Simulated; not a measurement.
**BH2− (singlet): one geometry, many settings at scale of all distances = 1.471**

What do other methods and options give for BH2− (singlet) at this geometry, and how long do they take?

Computed with an electronic-structure code, Gaussian basis. Level: the settings change from run to run.

14 further runs of the same task are left out: 9 that didn't finish, 5 set aside as unsound or not needed.

## Step 1: What is computed

The geometry derives from a PBE0/def2-TZVPD stationary point (not a proven minimum). All distances are scaled together.

3 atoms, charge -1, spin multiplicity 1.

Atoms are counted from 1 here; the program's logs count them from 0.

No contacts short enough for the rule that draws bonds.

## Step 2: CCSDT on RHF/6-31++G**

in.yaml reads:

```yaml
crystal:
  periodic: [false, false, false]
  atoms:
    - {symbol: B, position_ang: [0.000000, -0.181475, 0.000000]}
    - {symbol: H, position_ang: [0.000000, 0.973234, -1.425511]}
    - {symbol: H, position_ang: [0.000000, 0.973234, 1.425511]}
basis:
  gaussian: {orbitals: "6-31++G**"}
total_charge: -1
magnetization: {spin_polarized: false}
correlation: {method: ccsdt, electrons: outside_noble_gas}
scf: {lower_state_search: full}
```

Launch:

```bash
dft run in.yaml --threads 1 --pin off --events-out ev --progress --plain --max-ram 2393MiB
```

Standard output (excerpt; [...] marks lines left out):

```text
Functional definition: HF
  name "HF"
  cite "Fock, Z. Phys. 61, 126 (1930) doi:10.1007/BF01340294"
  parent pbe
[...]
512 factors; integrals over basis functions are off by at most 2.3e-7 eV
[...]
mean field -697.27628813 eV, -25.6244309579 hartree, gradient 8.3e-6 eV, S^2 0.000000; 1 other end points of the search recorded, 0 dependent functions left out; unrestricted orbitals would lower it
1 core orbitals not correlated: weight in the atoms' cores, before any rotation towards them, 1.000 or more for the frozen orbitals, at most 0.000 for the correlated occupied ones
reference -697.27628813 eV, -25.6244309579 hartree; 3, 3 occupied and 27, 27 virtual orbitals, 512 factors
second order -2.48134668 eV of doubles, -0.00000000 eV of singles
cycle   1  -2.94464932 eV  change   -4.6e-1 eV  update   9.0e-2
[...]
cycle  16  -3.46230403 eV  change   -3.4e-7 eV  update   5.4e-7
Total energy: -700.73859216 eV, -25.7516682840 hartree
```

Wall time 0.69 s (1 thread of Arm Neoverse V1, shared host).

From the report: correlation -3.4623 eV; T1 0.024; largest double amplitude 0.08.

## Step 3: CASCI(2,3)/6-31G*

in.yaml reads:

```yaml
crystal:
  periodic: [false, false, false]
  atoms:
    - {symbol: B, position_ang: [0.000000, -0.181475, 0.000000]}
    - {symbol: H, position_ang: [0.000000, 0.973234, -1.425511]}
    - {symbol: H, position_ang: [0.000000, 0.973234, 1.425511]}
basis:
  gaussian: {orbitals: "6-31G*"}
total_charge: -1
correlation: {active_space: {window: {electrons: 2, orbitals: 3}, fixed_orbitals: true}}
output: {forces: true}
```

Same command.

Standard output (excerpt; [...] marks lines left out):

```text
Functional definition: HF
  name "HF"
  cite "Fock, Z. Phys. 61, 126 (1930) doi:10.1007/BF01340294"
  parent pbe
[...]
204 factors; integrals over basis functions are off by at most 7.8e-4 eV
[...]
mean field -696.45875908 eV, -25.5943873193 hartree, gradient 2.7e-6 eV, S^2 0.000000; 0 other end points of the search recorded, 0 dependent functions left out
reference -696.45875908 eV, -25.5943873193 hartree; 4, 4 occupied and 15, 15 virtual orbitals, 204 factors
state -696.64252528 eV, -25.6011406026 hartree
[...]
Total energy: -696.64252528 eV, -25.6011406026 hartree
Atom 0 at     0.000000    -0.181475     0.000000 Å, force     0.000000     2.323786    -0.000000 eV/Å
Atom 1 at     0.000000     0.973234    -1.425511 Å, force    -0.000000    -1.161893     1.952310 eV/Å
Atom 2 at     0.000000     0.973234     1.425511 Å, force    -0.000000    -1.161893    -1.952310 eV/Å
Dipole moment:    -0.000000    -0.256425    -0.000000 e Å
```

Wall time 0.09 s (1 thread of Arm Neoverse V1, shared host).

From the report: 5 determinants; active occupations 1.96, 0.02, 0.02.

## Step 4: NEVPT2(6,4)/def2-SVP

in.yaml reads:

```yaml
crystal:
  periodic: [false, false, false]
  atoms:
    - {symbol: B, position_ang: [0.000000, -0.181475, 0.000000]}
    - {symbol: H, position_ang: [0.000000, 0.973234, -1.425511]}
    - {symbol: H, position_ang: [0.000000, 0.973234, 1.425511]}
basis:
  gaussian: {orbitals: def2-SVP}
total_charge: -1
correlation: {method: sc_nevpt2, electrons: outside_noble_gas, active_space: {window: {electrons: 6, orbitals: 4}}}
accuracy: high
```

Launched as before.

Standard output (excerpt; [...] marks lines left out):

```text
Functional definition: HF
  name "HF"
  cite "Fock, Z. Phys. 61, 126 (1930) doi:10.1007/BF01340294"
  parent pbe
[...]
464 factors; integrals over basis functions are off by at most 2.5e-9 eV
[...]
mean field -696.38450595 eV, -25.5916585672 hartree, gradient 9.9e-8 eV, S^2 0.000000; 0 other end points of the search recorded, 0 dependent functions left out; unrestricted orbitals would lower it
reference -696.38450595 eV, -25.5916585672 hartree; 4, 4 occupied and 20, 20 virtual orbitals, 464 factors
state -697.05577512 eV, -25.6163272544 hartree
state -697.05577512 eV, -25.6163272544 hartree; corrected -698.77818197 eV, -25.6796245384 hartree
state -696.94345893 eV, -25.6121997105 hartree
state -696.94345893 eV, -25.6121997105 hartree; corrected -698.70134925 eV, -25.6768009880 hartree
state -697.05577512 eV, -25.6163272544 hartree; corrected -698.77818197 eV, -25.6796245384 hartree
Total energy: -698.77818197 eV, -25.6796245384 hartree
```

Wall time 0.3 s (1 thread of Arm Neoverse V1, shared host).

From the report: 16 determinants; active occupations 2.00, 2.00, 1.93, 0.07.

## Step 5: CCSDT(Q)/B/def2-mTZVP

in.yaml reads:

```yaml
crystal:
  periodic: [false, false, false]
  atoms:
    - {symbol: B, position_ang: [0.000000, -0.181475, 0.000000]}
    - {symbol: H, position_ang: [0.000000, 0.973234, -1.425511]}
    - {symbol: H, position_ang: [0.000000, 0.973234, 1.425511]}
basis:
  gaussian: {orbitals: def2-mTZVP}
total_charge: -1
magnetization: {spin_polarized: false}
hamiltonian: {xc: {name: B3LYP}}
correlation: {method: ccsdt_q_b, electrons: outside_noble_gas, diis_vectors: 4}
```

Launched as before.

Standard output (excerpt; [...] marks lines left out):

```text
Functional definition: B3LYP
  name "B3LYP"
  cite "Stephens, Devlin, Chabalowski & Frisch, J. Phys. Chem. 98, 11623 (1994) doi:10.1021/j100096a001"
  cite "Becke, Phys. Rev. A 38, 3098 (1988) doi:10.1103/PhysRevA.38.3098"
  cite "Lee, Yang & Parr, Phys. Rev. B 37, 785 (1988) doi:10.1103/PhysRevB.37.785"
  cite "Vosko, Wilk & Nusair, Can. J. Phys. 58, 1200 (1980) doi:10.1139/p80-159"
[...]
433 factors; integrals over basis functions are off by at most 1.7e-7 eV
[...]
mean field -703.84206686 eV, -25.8657188759 hartree, gradient 2.0e-6 eV, S^2 0.000000; 0 other end points of the search recorded, 0 dependent functions left out
1 core orbitals not correlated: weight in the atoms' cores, before any rotation towards them, 1.000 or more for the frozen orbitals, at most 0.000 for the correlated occupied ones
reference -697.01305042 eV, -25.6147571506 hartree; 3, 3 occupied and 21, 21 virtual orbitals, 433 factors
second order -2.39320036 eV of doubles, -0.18939536 eV of singles
cycle   1  -2.89460642 eV  change   -3.3e-1 eV  update   9.5e-2
[...]
cycle  19  -3.40583125 eV  change    4.4e-7 eV  update   3.0e-7
perturbative correction -0.00244552 eV, -0.0000898711 hartree
Total energy: -700.42132719 eV, -25.7400090117 hartree
```

It took 1 s on 1 thread of Arm Neoverse V1, shared host.

From the report: correlation -3.4083 eV; T1 0.009; largest double amplitude 0.07. The orbitals are Kohn-Sham ones, so correlation energy and T1 don't compare with those on Hartree-Fock orbitals.

## Step 6: CISD/6-31++G**

in.yaml reads:

```yaml
crystal:
  periodic: [false, false, false]
  atoms:
    - {symbol: B, position_ang: [0.000000, -0.181475, 0.000000]}
    - {symbol: H, position_ang: [0.000000, 0.973234, -1.425511]}
    - {symbol: H, position_ang: [0.000000, 0.973234, 1.425511]}
basis:
  gaussian: {orbitals: "6-31++G**", point_charges: [{charge: -0.50, position_ang: [4.547, 0.967, -0.564]}]}
total_charge: -1
correlation: {active_space: {ras: {orbitals: [3, 0, 27], electrons: 6, max_holes: 2, max_particles: 2}, fixed_orbitals: true}}
scf: {lower_state_search: full}
```

Same command.

Standard output:

```text
Functional definition: HF
  name "HF"
  cite "Fock, Z. Phys. 61, 126 (1930) doi:10.1007/BF01340294"
  parent pbe
  exchange = exact_x
  correlation = 0
279 factors; integrals over basis functions are off by at most 3.1e-4 eV
mean field evaluation 1: about -694.6019 eV, gradient 1.2e1 eV
mean field evaluation 2: about -694.6034 eV, gradient 1.2e1 eV
mean field evaluation 4: about -695.8138 eV, gradient 1.7e0 eV
mean field evaluation 8: about -695.8649 eV, gradient 8.6e-4 eV
mean field evaluation 16: about -693.9233 eV, gradient 1.0e1 eV
mean field -695.86488515 eV, -25.5725628553 hartree, gradient 2.6e-6 eV, S^2 0.000000; 1 other end points of the search recorded, 0 dependent functions left out
reference -695.86488515 eV, -25.5725628553 hartree; 4, 4 occupied and 27, 27 virtual orbitals, 279 factors
state -698.99128061 eV, -25.6874557692 hartree
Total energy: -698.99128061 eV, -25.6874557692 hartree
```

Wall time 0.27 s (1 thread of Arm Neoverse V1, shared host).

From the report: 8,830 determinants.

## Step 7: CCSD(T) on RHF/aug-cc-pVDZ

in.yaml reads:

```yaml
crystal:
  periodic: [false, false, false]
  atoms:
    - {symbol: B, position_ang: [0.000000, -0.181475, 0.000000]}
    - {symbol: H, position_ang: [0.000000, 0.973234, -1.425511]}
    - {symbol: H, position_ang: [0.000000, 0.973234, 1.425511]}
basis:
  gaussian: {orbitals: aug-cc-pVDZ}
total_charge: -1
magnetization: {spin_polarized: false}
correlation: {method: ccsd_t, electrons: all}
accuracy: high
scf: {omitted_lower_state_checks: [cluster_reference]}
```

Same command.

Standard output (excerpt; [...] marks lines left out):

```text
Functional definition: HF
  name "HF"
  cite "Fock, Z. Phys. 61, 126 (1930) doi:10.1007/BF01340294"
  parent pbe
[...]
790 factors; integrals over basis functions are off by at most 3.1e-9 eV
[...]
mean field -697.39955997 eV, -25.6289611144 hartree, gradient 2.9e-8 eV, S^2 0.000000; 4 other end points of the search recorded, 0 dependent functions left out; unrestricted orbitals would lower it
reference -697.39955997 eV, -25.6289611144 hartree; 4, 4 occupied and 37, 37 virtual orbitals, 790 factors
second order -2.91726930 eV of doubles, -0.00000000 eV of singles
cycle   1  -3.50419502 eV  change   -5.9e-1 eV  update   8.4e-2
[...]
cycle  27  -3.85988875 eV  change  -4.9e-10 eV  update  1.6e-10
perturbative correction -0.15288181 eV, -0.0056183030 hartree
Total energy: -701.41233053 eV, -25.7764277125 hartree
Checks for a lower state left out: cluster_reference
```

Run time: 0.72 s. Hardware: 1 thread of Arm Neoverse V1, shared host.

From the report: correlation -4.0128 eV; T1 0.020; largest double amplitude 0.08.

## Step 8: CASCI(2,7)/def2-mTZVP

in.yaml reads:

```yaml
crystal:
  periodic: [false, false, false]
  atoms:
    - {symbol: B, position_ang: [0.000000, -0.181475, 0.000000]}
    - {symbol: H, position_ang: [0.000000, 0.973234, -1.425511]}
    - {symbol: H, position_ang: [0.000000, 0.973234, 1.425511]}
basis:
  gaussian: {orbitals: def2-mTZVP}
total_charge: -1
hamiltonian: {pseudopotentials: {relativity: scalar}}
correlation: {active_space: {window: {electrons: 2, orbitals: 7}, fixed_orbitals: true}}
```

Launched as before.

Standard output:

```text
Functional definition: HF
  name "HF"
  cite "Fock, Z. Phys. 61, 126 (1930) doi:10.1007/BF01340294"
  parent pbe
  exchange = exact_x
  correlation = 0
247 factors; integrals over basis functions are off by at most 3.2e-4 eV
mean field evaluation 1: about -696.3017 eV, gradient 1.1e1 eV
mean field evaluation 2: about -696.3019 eV, gradient 1.1e1 eV
mean field evaluation 4: about -697.3813 eV, gradient 1.6e0 eV
mean field evaluation 8: about -697.4185 eV, gradient 3.3e-4 eV
mean field -697.41847383 eV, -25.6296561862 hartree, gradient 3.7e-6 eV, S^2 0.000000; 0 other end points of the search recorded, 0 dependent functions left out
reference -697.41847383 eV, -25.6296561862 hartree; 4, 4 occupied and 21, 21 virtual orbitals, 247 factors
state -697.70380864 eV, -25.6401420469 hartree
Total energy: -697.70380864 eV, -25.6401420469 hartree
Relativity: scalar
```

It took 0.09 s on 1 thread of Arm Neoverse V1, shared host.

From the report: 21 determinants; active occupations 1.96, 0.02, 0.02, 0.01, 0.00, 0.00, 0.00.

## Step 9: CCSDT(Q)/B on UHF/def2-SVP

in.yaml reads:

```yaml
crystal:
  periodic: [false, false, false]
  atoms:
    - {symbol: B, position_ang: [0.000000, -0.181475, 0.000000]}
    - {symbol: H, position_ang: [0.000000, 0.973234, -1.425511]}
    - {symbol: H, position_ang: [0.000000, 0.973234, 1.425511]}
basis:
  gaussian: {orbitals: def2-SVP}
total_charge: -1
magnetization: {spin_polarized: true, initial_magnetization: 0}
correlation: {method: ccsdt_q_b, electrons: all, diis_vectors: 4}
```

Launched as before.

Standard output:

```text
Functional definition: HF
  name "HF"
  cite "Fock, Z. Phys. 61, 126 (1930) doi:10.1007/BF01340294"
  parent pbe
  exchange = exact_x
  correlation = 0
417 factors; integrals over basis functions are off by at most 9.7e-8 eV
mean field evaluation 1: about -695.2478 eV, gradient 8.5e0 eV
mean field evaluation 2: about -695.2500 eV, gradient 8.5e0 eV
mean field evaluation 4: about -696.3535 eV, gradient 1.0e0 eV
mean field evaluation 8: about -696.3845 eV, gradient 3.6e-3 eV
mean field evaluation 16: about -696.5689 eV, gradient 3.1e-1 eV
mean field evaluation 32: about -696.3845 eV, gradient 3.4e-4 eV
mean field evaluation 64: about -695.9952 eV, gradient 1.5e0 eV
mean field evaluation 96: about -695.9565 eV, gradient 1.2e0 eV
mean field evaluation 128: about -693.6866 eV, gradient 3.0e-2 eV
mean field evaluation 160: about -693.6866 eV, gradient 3.7e-2 eV
mean field -696.57881844 eV, -25.5987994195 hartree, gradient 3.8e-6 eV, S^2 0.517526; 9 other end points of the search recorded, 0 dependent functions left out
determinant -696.57881844 eV, -25.5987994195 hartree, with singles and doubles -699.73348345 eV, -25.7147312205 hartree
determinant -695.58682687 eV, -25.5623444019 hartree, with singles and doubles -698.56306327 eV, -25.6717190722 hartree
determinant -693.68662565 eV, -25.4925132950 hartree, with singles and doubles -696.46679608 eV, -25.5946826739 hartree
determinant -696.38450595 eV, -25.5916585673 hartree, with singles and doubles -699.83090947 eV, -25.7183115605 hartree
reference -696.57881844 eV, -25.5987994195 hartree; 4, 4 occupied and 20, 20 virtual orbitals, 417 factors
second order -2.25451842 eV of doubles, -0.00000000 eV of singles
cycle   1  -2.72180302 eV  change   -4.7e-1 eV  update   8.3e-2
cycle   2  -3.06624271 eV  change   -3.4e-1 eV  update   4.7e-2
cycle   3  -3.18950055 eV  change   -1.2e-1 eV  update   2.9e-2
cycle   4  -3.23435449 eV  change   -4.5e-2 eV  update   2.2e-2
cycle   5  -3.27546854 eV  change   -4.1e-2 eV  update   1.8e-2
cycle   6  -3.31711363 eV  change   -4.2e-2 eV  update   1.4e-2
cycle   7  -3.36900954 eV  change   -5.2e-2 eV  update   1.1e-2
cycle   8  -3.39059707 eV  change   -2.2e-2 eV  update   7.3e-3
cycle   9  -3.40360298 eV  change   -1.3e-2 eV  update   4.5e-3
cycle  10  -3.39711883 eV  change    6.5e-3 eV  update   2.4e-3
cycle  11  -3.39713626 eV  change   -1.7e-5 eV  update   1.0e-3
cycle  12  -3.39565385 eV  change    1.5e-3 eV  update   6.7e-4
cycle  13  -3.39497563 eV  change    6.8e-4 eV  update   3.4e-4
cycle  14  -3.39444483 eV  change    5.3e-4 eV  update   2.1e-4
cycle  15  -3.39412045 eV  change    3.2e-4 eV  update   1.2e-4
cycle  16  -3.39390014 eV  change    2.2e-4 eV  update   6.4e-5
cycle  17  -3.39386092 eV  change    3.9e-5 eV  update   2.6e-5
cycle  18  -3.39383934 eV  change    2.2e-5 eV  update   1.7e-5
cycle  19  -3.39383839 eV  change    9.5e-7 eV  update   7.9e-6
cycle  20  -3.39384549 eV  change   -7.1e-6 eV  update   4.1e-6
cycle  21  -3.39384591 eV  change   -4.2e-7 eV  update   1.6e-6
cycle  22  -3.39384667 eV  change   -7.6e-7 eV  update   8.5e-7
cycle  23  -3.39384633 eV  change    3.4e-7 eV  update   5.1e-7
perturbative correction -0.00024008 eV, -0.0000088227 hartree
Total energy: -699.97290484 eV, -25.7235297943 hartree
```

It took 4.7 s on 1 thread of Arm Neoverse V1, shared host.

From the report: ⟨S²⟩ of the determinant 0.518 (pure singlet: 0.00); correlation -3.3941 eV; T1 0.123; largest double amplitude 0.13. The determinant is far from a pure spin state, so its energy mixes those of several spin states (harmless only where they are near-degenerate, as at dissociation).

## Step 10: CCSDT(Q) on UHF/def2-TZVP

Edit in.yaml of step 9 so:

```diff
@@ -7,5 +7,5 @@
 basis:
-  gaussian: {orbitals: def2-SVP}
+  gaussian: {orbitals: def2-TZVP}
 total_charge: -1
 magnetization: {spin_polarized: true, initial_magnetization: 0}
-correlation: {method: ccsdt_q_b, electrons: all, diis_vectors: 4}
+correlation: {method: ccsdt_q, electrons: outside_noble_gas}
```

Launched as before.

Standard output (excerpt; [...] marks lines left out):

```text
Functional definition: HF
  name "HF"
  cite "Fock, Z. Phys. 61, 126 (1930) doi:10.1007/BF01340294"
  parent pbe
[...]
565 factors; integrals over basis functions are off by at most 1.1e-7 eV
[...]
mean field -697.53956802 eV, -25.6341063155 hartree, gradient 2.3e-6 eV, S^2 0.497307; 9 other end points of the search recorded, 0 dependent functions left out
determinant -697.53956802 eV, -25.6341063155 hartree, with singles and doubles -701.22890612 eV, -25.7696869900 hartree
determinant -696.55482145 eV, -25.5979175465 hartree, with singles and doubles -699.99368206 eV, -25.7242933428 hartree
determinant -694.80017581 eV, -25.5334355087 hartree, with singles and doubles -698.11395723 eV, -25.6552147294 hartree
determinant -697.37145871 eV, -25.6279284121 hartree, with singles and doubles -701.33645288 eV, -25.7736392606 hartree
1 core orbitals not correlated: weight in the atoms' cores, before any rotation towards them, 1.000 or more for the frozen orbitals, at most 0.000 for the correlated occupied ones
reference -697.53956802 eV, -25.6341063155 hartree; 3, 3 occupied and 39, 39 virtual orbitals, 565 factors
second order -2.66251083 eV of doubles, -0.00000000 eV of singles
cycle   1  -3.14590678 eV  change   -4.8e-1 eV  update   9.1e-2
[...]
cycle  23  -3.90712374 eV  change    4.0e-9 eV  update   1.3e-7
perturbative correction -0.00674778 eV, -0.0002479765 hartree
Total energy: -701.45343954 eV, -25.7779384410 hartree
```

Run time: 12 s. Hardware: 1 thread of Arm Neoverse V1, shared host.

From the report: ⟨S²⟩ of the determinant 0.497 (pure singlet: 0.00); correlation -3.9139 eV; T1 0.140; largest double amplitude 0.09.

## Step 11: The runs in one table

Where basis and cores are those of an earlier FCI/6-31++G** run (-700.7401 eV), and the state is the same kind, the miss against it is given.

```
                                    level         correlated  functions  energy (eV)  from FCI (meV)    time
                   CCSDT on RHF/6-31++G**  outside noble gas         31    -700.7386             1.5  0.69 s
                        CASCI(2,3)/6-31G*                            19    -696.6425                  0.09 s
                     NEVPT2(6,4)/def2-SVP  outside noble gas         24    -698.7782                   0.3 s
CCSDT(Q)/B/def2-mTZVP (on B3LYP orbitals)  outside noble gas         25    -700.4213                     1 s
   CISD/6-31++G** (beside a point charge)  outside noble gas         31    -698.9913                  0.27 s
               CCSD(T) on RHF/aug-cc-pVDZ                all         41    -701.4123                  0.72 s
   CASCI(2,7)/def2-mTZVP (relativity set)                            25    -697.7038                  0.09 s
               CCSDT(Q)/B on UHF/def2-SVP                all         24    -699.9729                   4.7 s
                CCSDT(Q) on UHF/def2-TZVP  outside noble gas         43    -701.4534                    12 s
```

## Step 12: What came out

```
quantity                            value
    runs                                9
quickest        CASCI(2,3)/6-31G*, 0.09 s
 slowest  CCSDT(Q) on UHF/def2-TZVP, 12 s
```

**Reading.** Total energies in different bases, with other cores or another treatment of relativity can't be set against each other. CCSDT(Q) on UHF/def2-TZVP took 128 times as long as CASCI(2,3)/6-31G*; the jobs differ in more than the method.
